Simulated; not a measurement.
# SiNH (triplet): correlated methods under varied settings

Aim: run SiNH (triplet) at one geometry under a spread of methods and options, and see what each costs and gives.

Method: the settings change from run to run; program: unnamed code, Gaussian basis.

11 further runs of the same task are left out: 2 that didn't finish, 9 set aside as unsound or not needed.

### 1 The geometry

The geometry is a PBE0/def2-TZVP stationary point (not a proven minimum) of the parent state, kept for this charge and spin.

3 atoms, charge 0, spin multiplicity 3.

Atoms are counted from 1 here; the program's logs count them from 0.

Bond lengths: Si1–N2 1.557 Å, Si1–H3 1.487 Å. Angles: N2–Si1–H3 180.0°.

### 2 NEVPT2(4,3)/6-31G

in.yaml

```yaml
crystal:
  periodic: [false, false, false]
  atoms:
    - {symbol: Si, position_ang: [0.000000, 0.000000, 0.023261]}
    - {symbol: N, position_ang: [0.000000, 0.000000, -1.533674]}
    - {symbol: H, position_ang: [0.000000, 0.000000, 1.510413]}
basis:
  gaussian: {orbitals: 6-31G}
magnetization: {spin_polarized: false, initial_magnetization: 2}
correlation: {method: sc_nevpt2, electrons: outside_noble_gas, active_space: {window: {electrons: 4, orbitals: 3}, states: [{multiplicity: 3, weights: [0.5, 0.5]}], root: 0}}
scf: {lower_state_search: off}
```

Command:

```bash
> dft run in.yaml --threads 1 --pin off --events-out ev --progress --plain --max-ram 2393MiB
```

The log of the run:

```text
Functional definition: HF
  name "HF"
  cite "Fock, Z. Phys. 61, 126 (1930) doi:10.1007/BF01340294"
  parent pbe
  exchange = exact_x
  correlation = 0
these checks for a lower state are left out or cut short: stability, starts, cluster_reference, orbital_swaps, neighbouring_geometries, increment
507 factors; integrals over basis functions are off by at most 6.2e-8 eV
mean field evaluation 1: about -9348.5365 eV, gradient 2.2e1 eV
mean field evaluation 2: about -9348.5910 eV, gradient 2.3e1 eV
mean field evaluation 4: about -9350.2994 eV, gradient 2.3e0 eV
mean field evaluation 8: about -9350.3761 eV, gradient 2.3e-1 eV
mean field evaluation 16: about -9350.3779 eV, gradient 2.5e-6 eV
mean field -9350.37789843 eV, -343.6200498535 hartree, gradient 2.5e-6 eV, S^2 2.000000; 0 other end points of the search recorded, 0 dependent functions left out
reference -9350.37789843 eV, -343.6200498535 hartree; 12, 10 occupied and 12, 14 virtual orbitals, 507 factors
state -9351.00612817 eV, -343.6431368705 hartree
state -9350.32763890 eV, -343.6182028499 hartree
state -9351.00612817 eV, -343.6431368705 hartree; corrected -9354.63864040 eV, -343.7766292329 hartree
state -9350.32763890 eV, -343.6182028499 hartree; corrected -9354.15633341 eV, -343.7589047781 hartree
Total energy: -9354.63864040 eV, -343.7766292329 hartree
Checks for a lower state left out: stability, starts, cluster_reference, orbital_swaps, neighbouring_geometries, increment
```

Wall time 0.39 s (1 thread of Arm Neoverse V2, shared host).

From the report: 9 determinants; active occupations (of the averaged states) 1.50, 1.50, 1.00.

### 3 CCSD on ROHF/6-31G

in.yaml

```yaml
crystal:
  periodic: [false, false, false]
  atoms:
    - {symbol: Si, position_ang: [0.000000, 0.000000, 0.023261]}
    - {symbol: N, position_ang: [0.000000, 0.000000, -1.533674]}
    - {symbol: H, position_ang: [0.000000, 0.000000, 1.510413]}
basis:
  gaussian: {orbitals: 6-31G}
magnetization: {spin_polarized: false, initial_magnetization: 2}
correlation: {method: ccsd, electrons: valence}
accuracy: high
scf: {lower_state_search: full}
output: {forces: true}
```

The command is unchanged.

The log of the run (excerpt; [...] marks lines left out):

```text
Functional definition: HF
  name "HF"
  cite "Fock, Z. Phys. 61, 126 (1930) doi:10.1007/BF01340294"
  parent pbe
[...]
521 factors; integrals over basis functions are off by at most 3.2e-9 eV
[...]
mean field -9351.05672364 eV, -343.6449962200 hartree, gradient 9.2e-8 eV, S^2 2.000000; 32 other end points of the search recorded, 0 dependent functions left out
[...]
determinant -9351.05672364 eV, -343.6449962200 hartree, with singles and doubles -9355.49440509 eV, -343.8080780050 hartree
determinant -9351.05659843 eV, -343.6449916186 hartree, with singles and doubles -9355.49850103 eV, -343.8082285281 hartree
determinant -9350.37789846 eV, -343.6200498547 hartree, with singles and doubles -9354.95013954 eV, -343.7880766151 hartree
determinant -9350.37784283 eV, -343.6200478103 hartree, with singles and doubles -9354.94812158 eV, -343.7880024563 hartree
[...]
6 core orbitals not correlated: weight in the atoms' cores, before any rotation towards them, 1.000 or more for the frozen orbitals, at most 0.000 for the correlated occupied ones
reference -9351.05659843 eV, -343.6449916186 hartree; 6, 4 occupied and 12, 14 virtual orbitals, 521 factors
second order -3.71943574 eV of doubles, -0.04207334 eV of singles
cycle   1  -4.55712015 eV  change    3.7e-7 eV  update   4.4e-6
[...]
cycle  22  -4.55710862 eV  change   2.0e-10 eV  update  9.1e-10
WARN: the results are in doubt because among natural orbitals full CI differs from the method by -0.233 eV
[...]
Total energy: -9355.61370705 eV, -343.8124622713 hartree
Atom 0 at     0.000000     0.000000     0.023261 Å, force    -0.000000    -0.000000    10.401566 eV/Å
Atom 1 at     0.000000     0.000000    -1.533674 Å, force     0.000000     0.000000   -10.577514 eV/Å
Atom 2 at     0.000000     0.000000     1.510413 Å, force     0.000000     0.000000     0.175948 eV/Å
Dipole moment:     0.000000     0.000000     0.582951 e Å
In doubt: among natural orbitals full CI differs from the method by -0.233 eV
```

It took 3.3 s on 1 thread of Arm Neoverse V2, shared host.

From the report: correlation -4.5571 eV; T1 0.029; largest double amplitude 0.35. Mind the lines of doubt at the end of the log.

### 4 MRCISD+Q(relaxed)(2,5)/STO-3G

in.yaml

```yaml
crystal:
  periodic: [false, false, false]
  atoms:
    - {symbol: Si, position_ang: [0.000000, 0.000000, 0.023261]}
    - {symbol: N, position_ang: [0.000000, 0.000000, -1.533674]}
    - {symbol: H, position_ang: [0.000000, 0.000000, 1.510413]}
basis:
  gaussian: {orbitals: STO-3G}
magnetization: {spin_polarized: false, initial_magnetization: 2}
correlation: {method: fic_mrcisd_q_relaxed, electrons: valence, active_space: {window: {electrons: 2, orbitals: 5}}}
```

Same command.

The log of the run (excerpt; [...] marks lines left out):

```text
Functional definition: HF
  name "HF"
  cite "Fock, Z. Phys. 61, 126 (1930) doi:10.1007/BF01340294"
  parent pbe
[...]
171 factors; integrals over basis functions are off by at most 3.4e-5 eV
[...]
mean field -9242.03029175 eV, -339.6383487488 hartree, gradient 2.2e-6 eV, S^2 2.000000; 14 other end points of the search recorded, 0 dependent functions left out
reference -9242.03029175 eV, -339.6383487488 hartree; 12, 10 occupied and 3, 5 virtual orbitals, 171 factors
state -9242.03058764 eV, -339.6383596223 hartree
contracted CI cycle   1: correlation 0.00000000 eV, 0.0000000000 hartree, residual 9.81e0 eV
contracted CI cycle   2: correlation -2.78019301 eV, -0.1021702085 hartree, residual 2.69e0 eV
contracted CI cycle   3: correlation -3.08356404 eV, -0.1133188883 hartree, residual 1.42e0 eV
contracted CI cycle   4: correlation -3.20172068 eV, -0.1176610649 hartree, residual 8.76e-1 eV
[...]
contracted CI cycle   6: correlation -3.26164038 eV, -0.1198630731 hartree, residual 2.75e-1 eV
contracted CI cycle   7: correlation -3.26426738 eV, -0.1199596135 hartree, residual 9.20e-2 eV
contracted CI cycle   8: correlation -3.26453526 eV, -0.1199694580 hartree, residual 2.90e-2 eV
contracted CI cycle   9: correlation -3.26456595 eV, -0.1199705860 hartree, residual 1.20e-2 eV
contracted CI cycle  10: correlation -3.26457093 eV, -0.1199707688 hartree, residual 5.28e-3 eV
contracted CI cycle  11: correlation -3.26457179 eV, -0.1199708004 hartree, residual 2.24e-3 eV
contracted CI cycle  12: correlation -3.26457196 eV, -0.1199708067 hartree, residual 9.62e-4 eV
contracted CI cycle  13: correlation -3.26457199 eV, -0.1199708079 hartree, residual 3.17e-4 eV
contracted CI cycle  14: correlation -3.26457199 eV, -0.1199708080 hartree, residual 1.17e-4 eV
state -9242.03058764 eV, -339.6383596223 hartree; corrected -9246.27549343 eV, -339.7943570328 hartree
Total energy: -9246.27549343 eV, -339.7943570328 hartree
```

Run time: 0.45 s. Hardware: 1 thread of Arm Neoverse V2, shared host.

From the report: 9 determinants; active occupations 1.00, 1.00, 0.00, 0.00, 0.00.

### 5 CCSDT(Q)/B on ROHF/6-31G*

in.yaml

```yaml
crystal:
  periodic: [false, false, false]
  atoms:
    - {symbol: Si, position_ang: [0.000000, 0.000000, 0.023261]}
    - {symbol: N, position_ang: [0.000000, 0.000000, -1.533674]}
    - {symbol: H, position_ang: [0.000000, 0.000000, 1.510413]}
basis:
  gaussian: {orbitals: "6-31G*"}
magnetization: {spin_polarized: false, initial_magnetization: 2}
correlation: {method: ccsdt_q_b, electrons: valence}
```

Same command.

The log of the run (excerpt; [...] marks lines left out):

```text
Functional definition: HF
  name "HF"
  cite "Fock, Z. Phys. 61, 126 (1930) doi:10.1007/BF01340294"
  parent pbe
[...]
593 factors; integrals over basis functions are off by at most 9.4e-8 eV
[...]
mean field -9352.94116204 eV, -343.7142480537 hartree, gradient 4.3e-6 eV, S^2 2.000000; 23 other end points of the search recorded, 0 dependent functions left out
[...]
determinant -9352.94116204 eV, -343.7142480537 hartree, with singles and doubles -9359.26162102 eV, -343.9465206370 hartree
determinant -9352.79474605 eV, -343.7088673655 hartree, with singles and doubles -9359.24976125 eV, -343.9460847985 hartree
determinant -9352.63962232 eV, -343.7031666734 hartree, with singles and doubles -9359.15519264 eV, -343.9426094663 hartree
determinant -9352.63957541 eV, -343.7031649496 hartree, with singles and doubles -9359.16186931 eV, -343.9428548295 hartree
[...]
determinant -9352.79474605 eV, -343.7088673655 hartree, with singles and doubles -9359.28472058 eV, -343.9473695304 hartree
determinant -9352.63962232 eV, -343.7031666734 hartree, with singles and doubles -9359.16429027 eV, -343.9429437982 hartree
determinant -9352.63957541 eV, -343.7031649496 hartree, with singles and doubles -9359.16496203 eV, -343.9429684848 hartree
6 core orbitals not correlated: weight in the atoms' cores, before any rotation towards them, 1.000 or more for the frozen orbitals, at most 0.000 for the correlated occupied ones
reference -9352.79474605 eV, -343.7088673655 hartree; 6, 4 occupied and 24, 26 virtual orbitals, 593 factors
second order -5.58005569 eV of doubles, -0.11916487 eV of singles
cycle   1  -6.04176239 eV  change   -3.4e-1 eV  update   1.1e-1
[...]
cycle  38  -7.20964072 eV  change   -6.0e-7 eV  update   1.3e-7
perturbative correction -0.12617994 eV, -0.0046370273 hartree
WARN: these amplitudes may be one of several solutions (largest doubles amplitude 0.81, level shift 0.00 eV)
Total energy: -9360.13056671 eV, -343.9784538023 hartree
```

Wall time 14 s (1 thread of Arm Neoverse V2, shared host).

From the report: correlation -7.3358 eV; T1 0.036; largest double amplitude 0.81. The report flags that the cluster equations may have other roots.

### 6 MRCISD+Q(relaxed)(4,3)/6-31G

in.yaml: that of step 5 with these lines changed.

```diff
@@ -7,4 +7,4 @@
 basis:
-  gaussian: {orbitals: "6-31G*"}
+  gaussian: {orbitals: 6-31G}
 magnetization: {spin_polarized: false, initial_magnetization: 2}
-correlation: {method: ccsdt_q_b, electrons: valence}
+correlation: {method: fic_mrcisd_q_relaxed, electrons: valence, active_space: {window: {electrons: 4, orbitals: 3}, states: [{multiplicity: 3, weights: [1, 0.5]}]}}
```

The command is unchanged.

The log of the run (excerpt; [...] marks lines left out):

```text
Functional definition: HF
  name "HF"
  cite "Fock, Z. Phys. 61, 126 (1930) doi:10.1007/BF01340294"
  parent pbe
[...]
507 factors; integrals over basis functions are off by at most 6.2e-8 eV
[...]
mean field -9351.05672360 eV, -343.6449962183 hartree, gradient 8.8e-6 eV, S^2 2.000000; 20 other end points of the search recorded, 0 dependent functions left out
reference -9351.05659839 eV, -343.6449916168 hartree; 12, 10 occupied and 12, 14 virtual orbitals, 507 factors
state -9351.03695845 eV, -343.6442698624 hartree
state -9350.28531501 eV, -343.6166474754 hartree
contracted CI cycle   1: correlation 0.00000000 eV, 0.0000000000 hartree, residual 1.52e1 eV
contracted CI cycle   2: correlation -3.75262667 eV, -0.1379064863 hartree, residual 3.14e0 eV
contracted CI cycle   3: correlation -4.03444595 eV, -0.1482631542 hartree, residual 1.39e0 eV
[...]
contracted CI cycle   5: correlation -4.02383473 eV, -0.1478731988 hartree, residual 1.96e-1 eV
contracted CI cycle   6: correlation -4.02538848 eV, -0.1479302981 hartree, residual 9.66e-2 eV
contracted CI cycle   7: correlation -4.02576086 eV, -0.1479439828 hartree, residual 5.63e-2 eV
contracted CI cycle   8: correlation -4.02587827 eV, -0.1479482977 hartree, residual 3.42e-2 eV
contracted CI cycle   9: correlation -4.02591962 eV, -0.1479498173 hartree, residual 1.69e-2 eV
contracted CI cycle  10: correlation -4.02592902 eV, -0.1479501625 hartree, residual 8.66e-3 eV
contracted CI cycle  11: correlation -4.02593138 eV, -0.1479502492 hartree, residual 3.87e-3 eV
contracted CI cycle  12: correlation -4.02593188 eV, -0.1479502678 hartree, residual 1.72e-3 eV
contracted CI cycle  13: correlation -4.02593197 eV, -0.1479502711 hartree, residual 8.58e-4 eV
state -9350.28531501 eV, -343.6166474754 hartree; corrected -9354.73417101 eV, -343.7801399181 hartree
Total energy: -9355.40059421 eV, -343.8046305189 hartree
```

Wall time 1.9 s (1 thread of Arm Neoverse V2, shared host).

From the report: 5 determinants; active occupations (of the averaged states) 1.67, 1.33, 1.00.

### 7 CCSDT(Q)/6-31G

in.yaml

```yaml
crystal:
  periodic: [false, false, false]
  atoms:
    - {symbol: Si, position_ang: [0.000000, 0.000000, 0.023261]}
    - {symbol: N, position_ang: [0.000000, 0.000000, -1.533674]}
    - {symbol: H, position_ang: [0.000000, 0.000000, 1.510413]}
basis:
  gaussian: {orbitals: 6-31G}
magnetization: {spin_polarized: true, initial_magnetization: 2}
hamiltonian: {xc: {name: B3LYP}}
correlation: {method: ccsdt_q, electrons: all}
accuracy: high
```

Launched as before.

The log of the run (excerpt; [...] marks lines left out):

```text
Functional definition: B3LYP
  name "B3LYP"
  cite "Stephens, Devlin, Chabalowski & Frisch, J. Phys. Chem. 98, 11623 (1994) doi:10.1021/j100096a001"
  cite "Becke, Phys. Rev. A 38, 3098 (1988) doi:10.1103/PhysRevA.38.3098"
  cite "Lee, Yang & Parr, Phys. Rev. B 37, 785 (1988) doi:10.1103/PhysRevB.37.785"
  cite "Vosko, Wilk & Nusair, Can. J. Phys. 58, 1200 (1980) doi:10.1139/p80-159"
[...]
521 factors; integrals over basis functions are off by at most 3.2e-9 eV
[...]
mean field -9375.50984747 eV, -344.5436319458 hartree, gradient 1.4e-8 eV, S^2 2.007338; 9 other end points of the search recorded, 0 dependent functions left out
reference -9350.83786221 eV, -343.6369532107 hartree; 12, 10 occupied and 12, 14 virtual orbitals, 521 factors
second order -4.17054181 eV of doubles, -0.27066504 eV of singles
cycle   1  -4.26432424 eV  change    1.7e-1 eV  update   1.1e-1
[...]
cycle  48  -5.50406237 eV  change   7.0e-10 eV  update  2.2e-10
perturbative correction -0.02261044 eV, -0.0008309182 hartree
WARN: these amplitudes may be one of several solutions (largest doubles amplitude 0.91, level shift 0.00 eV)
Total energy: -9356.36453502 eV, -343.8400546902 hartree
```

Run time: 28 s. Hardware: 1 thread of Arm Neoverse V2, shared host; peak memory 0.76 GiB.

From the report: ⟨S²⟩ of the determinant 2.007 (pure triplet: 2.00); correlation -5.5267 eV; T1 0.010; largest double amplitude 0.91. The orbitals are Kohn-Sham ones, so correlation energy and T1 don't compare with those on Hartree-Fock orbitals. The report flags that the cluster equations may have other roots.

### 8 The runs in one table

 † marks a result that the program doubts.

| level | correlated | functions | energy (eV) | time |
| --- | --- | --- | --- | --- |
| NEVPT2(4,3)/6-31G (lowest root of an average) | outside noble gas | 24 | -9354.6386 | 0.39 s |
| CCSD on ROHF/6-31G † | valence | 24 | -9355.6137 | 3.3 s |
| MRCISD+Q(relaxed)(2,5)/STO-3G | valence | 15 | -9246.2755 | 0.45 s |
| CCSDT(Q)/B on ROHF/6-31G* † | valence | 36 | -9360.1306 | 14 s |
| MRCISD+Q(relaxed)(4,3)/6-31G (mean of several states) | valence | 24 | -9355.4006 | 1.9 s |
| CCSDT(Q)/6-31G (on B3LYP orbitals) † | all | 24 | -9356.3645 | 28 s |

### 9 Outcome

```
quantity                                                  value
    runs                                                      6
quickest  NEVPT2(4,3)/6-31G (lowest root of an average), 0.39 s
 slowest             CCSDT(Q)/6-31G (on B3LYP orbitals) †, 28 s
```

**Reading.** Total energies in different bases, with other cores or another treatment of relativity can't be set against each other. CCSDT(Q)/6-31G (on B3LYP orbitals) † took 72 times as long as NEVPT2(4,3)/6-31G (lowest root of an average); the jobs differ in more than the method.
